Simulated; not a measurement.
# O2+ (quartet): one geometry, many settings at distance O1–O2 = 2.105 Å

Aim: run O2+ (quartet) at one geometry under a spread of methods and options, and see what each costs and gives.

Method: the settings change from run to run; program: unnamed code, Gaussian basis.

25 further runs of the same task are left out: 1 for a known fault of the program, 20 that didn't finish, 4 set aside as unsound or not needed. Runs told in other sessions of the task aren't counted.

## Step 1: The system

The geometry derives from a PBE0/def2-TZVP stationary point (not a proven minimum). One bond is set to the value named and the two fragments are kept rigid.

2 atoms, charge 1, spin multiplicity 4.

Atoms are counted from 1 here; the program's logs count them from 0.

No contacts short enough for the rule that draws bonds.

## Step 2: CASSCF(5,7)/def2-SVP

The input, in.yaml:

```yaml
crystal:
  periodic: [false, false, false]
  atoms:
    - {symbol: O, position_ang: [0.000000, 0.000000, 0.000000]}
    - {symbol: O, position_ang: [0.000000, 0.000000, 2.105000]}
basis:
  gaussian: {orbitals: def2-SVP}
total_charge: 1
magnetization: {spin_polarized: false, initial_magnetization: 3}
hamiltonian: {pseudopotentials: {relativity: none}}
correlation: {active_space: {window: {electrons: 5, orbitals: 7}, states: [{multiplicity: 4, weights: [1, 1, 0.5, 0.5]}], root: 0}}
scf: {lower_state_search: light}
output: {forces: true}
```

On the command line:

```bash
> dft run in.yaml --threads 1 --pin off --events-out ev --progress --plain --max-ram 2393MiB
```

Log:

```text
Functional definition: HF
  name "HF"
  cite "Fock, Z. Phys. 61, 126 (1930) doi:10.1007/BF01340294"
  parent pbe
  exchange = exact_x
  correlation = 0
415 factors; integrals over basis functions are off by at most 5.8e-8 eV
mean field evaluation 1: about -4046.7018 eV, gradient 9.2e0 eV
mean field evaluation 2: about -4046.7026 eV, gradient 9.2e0 eV
mean field evaluation 4: about -4047.1897 eV, gradient 6.9e-1 eV
mean field evaluation 8: about -4047.1913 eV, gradient 3.3e-3 eV
mean field evaluation 16: about -4045.5536 eV, gradient 2.6e1 eV
mean field evaluation 32: about -4049.2083 eV, gradient 1.1e1 eV
mean field evaluation 64: about -4049.6177 eV, gradient 2.3e-6 eV
mean field evaluation 96: about -4048.1192 eV, gradient 3.5e-1 eV
mean field evaluation 128: about -4048.1914 eV, gradient 6.1e0 eV
mean field evaluation 160: about -4048.9322 eV, gradient 9.9e-1 eV
mean field evaluation 192: about -4048.0778 eV, gradient 2.3e-1 eV
mean field evaluation 224: about -4051.0159 eV, gradient 8.1e-1 eV
mean field evaluation 256: about -4050.9328 eV, gradient 3.4e0 eV
mean field evaluation 288: about -4049.6285 eV, gradient 2.1e-1 eV
mean field -4051.02307751 eV, -148.8723522163 hartree, gradient 2.4e-6 eV, S^2 3.750000; 31 other end points of the search recorded, 0 dependent functions left out
reference -4051.02307751 eV, -148.8723522163 hartree; 9, 6 occupied and 19, 22 virtual orbitals, 415 factors
state -4054.41376364 eV, -148.9969576334 hartree
state -4052.20692239 eV, -148.9158577134 hartree
state -4052.20692229 eV, -148.9158577097 hartree
state -4051.63245251 eV, -148.8947463345 hartree
an earlier search ended where averaged states of different weights were degenerate, so these states were given the mean of their weights and the orbitals were optimised with it
the calculation of the forces begins
Total energy: -4054.41376364 eV, -148.9969576334 hartree
Atom 0 at     0.000000     0.000000     0.000000 Å, force     0.000000     0.000000    -0.759257 eV/Å
Atom 1 at     0.000000     0.000000     2.105000 Å, force    -0.000000    -0.000000     0.759257 eV/Å
Dipole moment:     0.000000    -0.000000     0.770768 e Å
```

Run time: 3 s. Hardware: 1 thread of Arm Neoverse V2, shared host.

From the report: 245 determinants; active occupations (of the averaged states) 1.15, 1.04, 0.98, 0.96, 0.87, 0.00, 0.00.

## Step 3: NEVPT4(SD)(7,5)/STO-3G

The input, in.yaml:

```yaml
crystal:
  periodic: [false, false, false]
  atoms:
    - {symbol: O, position_ang: [0.000000, 0.000000, 0.000000]}
    - {symbol: O, position_ang: [0.000000, 0.000000, 2.105000]}
basis:
  gaussian: {orbitals: STO-3G}
total_charge: 1
magnetization: {spin_polarized: false, initial_magnetization: 3}
correlation: {method: fic_nevpt4_sd, electrons: all, active_space: {window: {electrons: 7, orbitals: 5}}}
```

Launched as before.

Log:

```text
Functional definition: HF
  name "HF"
  cite "Fock, Z. Phys. 61, 126 (1930) doi:10.1007/BF01340294"
  parent pbe
  exchange = exact_x
  correlation = 0
136 factors; integrals over basis functions are off by at most 2.6e-5 eV
mean field evaluation 1: about -3999.9974 eV, gradient 1.5e0 eV
mean field evaluation 2: about -4000.0059 eV, gradient 1.4e0 eV
mean field evaluation 4: about -4000.0163 eV, gradient 2.6e-3 eV
mean field evaluation 8: about -4001.1246 eV, gradient 6.7e0 eV
mean field evaluation 16: about -4004.2689 eV, gradient 2.3e-5 eV
mean field evaluation 32: about -4003.0630 eV, gradient 3.0e-5 eV
mean field evaluation 64: about -4001.5464 eV, gradient 2.3e-2 eV
mean field evaluation 96: about -4004.2648 eV, gradient 5.0e-1 eV
mean field evaluation 128: about -4000.8460 eV, gradient 1.9e-13 eV
mean field evaluation 160: about -4003.0630 eV, gradient 9.5e-7 eV
mean field -4004.26890243 eV, -147.1541679735 hartree, gradient 9.9e-7 eV, S^2 3.750000; 19 other end points of the search recorded, 0 dependent functions left out
reference -4003.06301515 eV, -147.1098524334 hartree; 9, 6 occupied and 1, 4 virtual orbitals, 136 factors
state -4004.26989308 eV, -147.1542043792 hartree
state -4004.26989308 eV, -147.1542043792 hartree; corrected -4005.83020003 eV, -147.2115446020 hartree
state -4003.12153633 eV, -147.1120030471 hartree
state -4003.12153633 eV, -147.1120030471 hartree; corrected -4003.83410281 eV, -147.1381893819 hartree
state -4004.26989308 eV, -147.1542043792 hartree; corrected -4005.83020003 eV, -147.2115446020 hartree
state -4004.02461263 eV, -147.1451904887 hartree
state -4004.02461263 eV, -147.1451904887 hartree; corrected -4004.61895682 eV, -147.1670322351 hartree
state -4004.26989308 eV, -147.1542043792 hartree; corrected -4005.83020003 eV, -147.2115446020 hartree
the orbitals are reached from a further start. From the first start the search ends at -4003.12153633 eV, -147.1120030471 hartree
WARN: 2 active orbitals are nearly empty or full. The corrections depend on them more than the energy does, and are more stable in an active space without them
Total energy: -4005.83020003 eV, -147.2115446020 hartree
```

Wall time 1 s (1 thread of Arm Neoverse V2, shared host).

From the report: 4 determinants; active occupations 2.00, 2.00, 1.00, 1.00, 1.00. 

## Step 4: CASCI(5,5)/6-31G

The input, in.yaml:

```yaml
crystal:
  periodic: [false, false, false]
  atoms:
    - {symbol: O, position_ang: [0.000000, 0.000000, 0.000000]}
    - {symbol: O, position_ang: [0.000000, 0.000000, 2.105000]}
basis:
  gaussian: {orbitals: 6-31G, fitting: {mean_field: def2-universal-jkfit}}
total_charge: 1
magnetization: {spin_polarized: false, initial_magnetization: 3}
correlation: {active_space: {window: {electrons: 5, orbitals: 5}, fixed_orbitals: true}}
scf: {lower_state_search: off}
output: {forces: true}
```

The command is unchanged.

Log:

```text
Functional definition: HF
  name "HF"
  cite "Fock, Z. Phys. 61, 126 (1930) doi:10.1007/BF01340294"
  parent pbe
  exchange = exact_x
  correlation = 0
these checks for a lower state are left out or cut short: starts, cluster_reference, orbital_swaps, neighbouring_geometries, increment
154 factors; integrals over basis functions are off by at most 4.2e-3 eV
mean field evaluation 1: about -4050.1503 eV, gradient 8.7e0 eV
mean field evaluation 2: about -4050.5861 eV, gradient 2.9e0 eV
mean field evaluation 4: about -4050.6173 eV, gradient 7.2e-2 eV
mean field evaluation 8: about -4050.6173 eV, gradient 2.7e-3 eV
mean field evaluation 16: about -4054.4292 eV, gradient 1.1e-5 eV
mean field -4054.42916976 eV, -148.9975237980 hartree, gradient 1.3e-6 eV, S^2 3.750000; 0 other end points of the search recorded, 0 dependent functions left out
reference -4054.42916976 eV, -148.9975237980 hartree; 9, 6 occupied and 9, 12 virtual orbitals, 154 factors
state -4055.99893782 eV, -149.0552117100 hartree
the calculation of the forces begins
Total energy: -4055.99893782 eV, -149.0552117100 hartree
Atom 0 at     0.000000     0.000000     0.000000 Å, force    -0.000000     0.000000     2.380275 eV/Å
Atom 1 at     0.000000     0.000000     2.105000 Å, force     0.000000    -0.000000    -2.380275 eV/Å
Dipole moment:    -0.000000     0.000000    -0.781675 e Å
Checks for a lower state left out: starts, cluster_reference, orbital_swaps, neighbouring_geometries, increment
```

Run time: 0.09 s. Hardware: 1 thread of Arm Neoverse V2, shared host.

From the report: 9 determinants; active occupations 1.65, 1.03, 1.00, 0.97, 0.35.

## Step 5: MP2 on UHF/6-31G

The input, in.yaml:

```yaml
crystal:
  periodic: [false, false, false]
  atoms:
    - {symbol: O, position_ang: [0.000000, 0.000000, 0.000000]}
    - {symbol: O, position_ang: [0.000000, 0.000000, 2.105000]}
basis:
  gaussian: {orbitals: 6-31G}
total_charge: 1
magnetization: {spin_polarized: true, initial_magnetization: 3}
correlation: {method: mp2, electrons: all}
scf: {lower_state_search: off}
output: {forces: true}
```

Same command.

Log:

```text
Functional definition: HF
  name "HF"
  cite "Fock, Z. Phys. 61, 126 (1930) doi:10.1007/BF01340294"
  parent pbe
  exchange = exact_x
  correlation = 0
these checks for a lower state are left out or cut short: starts, cluster_reference, orbital_swaps, neighbouring_geometries, increment
150 factors; integrals over basis functions are off by at most 2.9e-4 eV
mean field evaluation 1: about -4050.5904 eV, gradient 6.9e0 eV
mean field evaluation 2: about -4050.6070 eV, gradient 7.0e0 eV
mean field evaluation 4: about -4050.9977 eV, gradient 4.1e-1 eV
mean field evaluation 8: about -4050.9984 eV, gradient 1.1e-3 eV
mean field evaluation 16: about -4050.9984 eV, gradient 2.2e-4 eV
mean field evaluation 32: about -4055.6368 eV, gradient 1.2e-1 eV
mean field -4055.64075135 eV, -149.0420486000 hartree, gradient 1.2e-6 eV, S^2 4.762651; 0 other end points of the search recorded, 0 dependent functions left out
reference -4055.64075135 eV, -149.0420486000 hartree; 9, 6 occupied and 9, 12 virtual orbitals, 150 factors
second order -2.77830493 eV of doubles, -0.00000000 eV of singles
the calculation of the forces begins
Total energy: -4058.41905627 eV, -149.1441494229 hartree
Atom 0 at     0.000000     0.000000     0.000000 Å, force    -0.000000    -0.000000    -0.175312 eV/Å
Atom 1 at     0.000000     0.000000     2.105000 Å, force     0.000000     0.000000     0.175312 eV/Å
Dipole moment:     0.000000     0.000000     0.000000 e Å
Checks for a lower state left out: starts, cluster_reference, orbital_swaps, neighbouring_geometries, increment
```

Run time: 0.12 s. Hardware: 1 thread of Arm Neoverse V2, shared host.

From the report: ⟨S²⟩ of the determinant 4.763 (pure quartet: 3.75). The determinant of MP2 (⟨S²⟩ 4.76) is far from a pure spin state, so its energy mixes those of several spin states; that is harmless only where they are near-degenerate.

## Step 6: CASCI(3,5)/6-31G

The input, in.yaml:

```yaml
crystal:
  periodic: [false, false, false]
  atoms:
    - {symbol: O, position_ang: [0.000000, 0.000000, 0.000000]}
    - {symbol: O, position_ang: [0.000000, 0.000000, 2.105000]}
basis:
  gaussian: {orbitals: 6-31G}
total_charge: 1
magnetization: {spin_polarized: false, initial_magnetization: 3}
correlation: {active_space: {window: {electrons: 3, orbitals: 5}, fixed_orbitals: true, states: [{multiplicity: 4, weights: [1, 0.5, 0.5]}]}}
output: {forces: true}
```

Same command.

Log:

```text
Functional definition: HF
  name "HF"
  cite "Fock, Z. Phys. 61, 126 (1930) doi:10.1007/BF01340294"
  parent pbe
  exchange = exact_x
  correlation = 0
265 factors; integrals over basis functions are off by at most 2.9e-8 eV
mean field evaluation 1: about -4050.1412 eV, gradient 8.7e0 eV
mean field evaluation 2: about -4050.1477 eV, gradient 8.8e0 eV
mean field evaluation 4: about -4050.6198 eV, gradient 6.6e-1 eV
mean field evaluation 8: about -4050.6188 eV, gradient 8.1e-4 eV
mean field evaluation 16: about -4048.9974 eV, gradient 2.6e1 eV
mean field evaluation 32: about -4050.6188 eV, gradient 9.5e-7 eV
mean field evaluation 64: about -4051.5592 eV, gradient 9.5e-5 eV
mean field evaluation 96: about -4052.5214 eV, gradient 1.4e1 eV
mean field evaluation 128: about -4053.0710 eV, gradient 8.7e-2 eV
mean field evaluation 160: about -4051.9488 eV, gradient 4.5e-1 eV
mean field evaluation 192: about -4054.4154 eV, gradient 2.1e0 eV
mean field evaluation 224: about -4053.1325 eV, gradient 2.0e-3 eV
mean field evaluation 256: about -4054.4303 eV, gradient 1.6e-1 eV
mean field evaluation 288: about -4050.5731 eV, gradient 3.0e0 eV
mean field -4054.46793103 eV, -148.9989482484 hartree, gradient 2.0e-6 eV, S^2 3.750000; 22 other end points of the search recorded, 0 dependent functions left out
reference -4054.46793103 eV, -148.9989482484 hartree; 9, 6 occupied and 9, 12 virtual orbitals, 265 factors
state -4054.46847837 eV, -148.9989683626 hartree
state -4037.75509085 eV, -148.3847627000 hartree
state -4034.13136016 eV, -148.2515930535 hartree
the calculation of the forces begins
Total energy: -4045.20585194 eV, -148.6585731197 hartree
Atom 0 at     0.000000     0.000000     0.000000 Å, force     0.000000     0.000000     6.769111 eV/Å
Atom 1 at     0.000000     0.000000     2.105000 Å, force    -0.000000    -0.000000    -6.769111 eV/Å
Dipole moment:    -0.000000    -0.000000     0.649134 e Å
```

It took 0.42 s on 1 thread of Arm Neoverse V2, shared host.

From the report: 4 determinants; active occupations (of the averaged states) 1.00, 0.75, 0.75, 0.50, 0.00.

## Step 7: NEVPT2(7,5)/6-31G

The input, in.yaml:

```yaml
crystal:
  periodic: [false, false, false]
  atoms:
    - {symbol: O, position_ang: [0.000000, 0.000000, 0.000000]}
    - {symbol: O, position_ang: [0.000000, 0.000000, 2.105000]}
basis:
  gaussian: {orbitals: 6-31G}
total_charge: 1
magnetization: {spin_polarized: false, initial_magnetization: 3}
hamiltonian: {pseudopotentials: {relativity: scalar}}
correlation: {method: sc_nevpt2, electrons: all, active_space: {window: {electrons: 7, orbitals: 5}}}
accuracy: high
```

The command is unchanged.

Log:

```text
Functional definition: HF
  name "HF"
  cite "Fock, Z. Phys. 61, 126 (1930) doi:10.1007/BF01340294"
  parent pbe
  exchange = exact_x
  correlation = 0
279 factors; integrals over basis functions are off by at most 5.1e-9 eV
mean field evaluation 1: about -4052.8103 eV, gradient 8.7e0 eV
mean field evaluation 2: about -4052.8167 eV, gradient 8.8e0 eV
mean field evaluation 4: about -4053.2894 eV, gradient 6.6e-1 eV
mean field evaluation 8: about -4053.2883 eV, gradient 8.5e-4 eV
mean field evaluation 16: about -4051.6141 eV, gradient 2.6e1 eV
mean field evaluation 32: about -4053.2883 eV, gradient 7.4e-4 eV
mean field evaluation 64: about -4054.1077 eV, gradient 4.2e-3 eV
mean field evaluation 96: about -4055.7216 eV, gradient 1.0e0 eV
mean field evaluation 128: about -4054.7646 eV, gradient 4.8e-1 eV
mean field evaluation 160: about -4055.9006 eV, gradient 1.5e0 eV
mean field evaluation 192: about -4053.2883 eV, gradient 1.5e-8 eV
mean field evaluation 224: about -4056.5069 eV, gradient 2.0e0 eV
mean field evaluation 256: about -4055.7782 eV, gradient 4.9e-1 eV
mean field evaluation 288: about -4055.7437 eV, gradient 2.9e-4 eV
mean field evaluation 320: about -4055.7299 eV, gradient 1.7e-1 eV
mean field -4057.14274276 eV, -149.0972457664 hartree, gradient 1.7e-8 eV, S^2 3.750000; 20 other end points of the search recorded, 0 dependent functions left out
reference -4054.23308615 eV, -148.9903178583 hartree; 9, 6 occupied and 9, 12 virtual orbitals, 279 factors
state -4057.14969593 eV, -149.0975012907 hartree
state -4057.14969593 eV, -149.0975012907 hartree; corrected -4059.85583604 eV, -149.1969501054 hartree
state -4057.10463336 eV, -149.0958452718 hartree
state -4057.10463336 eV, -149.0958452718 hartree; corrected -4060.27473306 eV, -149.2123442867 hartree
state -4057.10463336 eV, -149.0958452718 hartree; corrected -4060.27473306 eV, -149.2123442867 hartree
WARN: 2 active orbitals are nearly empty or full. The corrections depend on them more than the energy does, and are more stable in an active space without them
WARN: the results are in doubt because another end's mean lies 0.045 eV lower, and its corrected mean 0.419 eV higher
Total energy: -4060.27473306 eV, -149.2123442867 hartree
Relativity: scalar
In doubt: another end's mean lies 0.045 eV lower, and its corrected mean 0.419 eV higher
```

Wall time 1.8 s (1 thread of Arm Neoverse V2, shared host).

From the report: 4 determinants; active occupations 2.00, 2.00, 1.00, 1.00, 1.00. The program marks this result as in doubt; its last lines say why.

(Continued in part 2 of 2.)
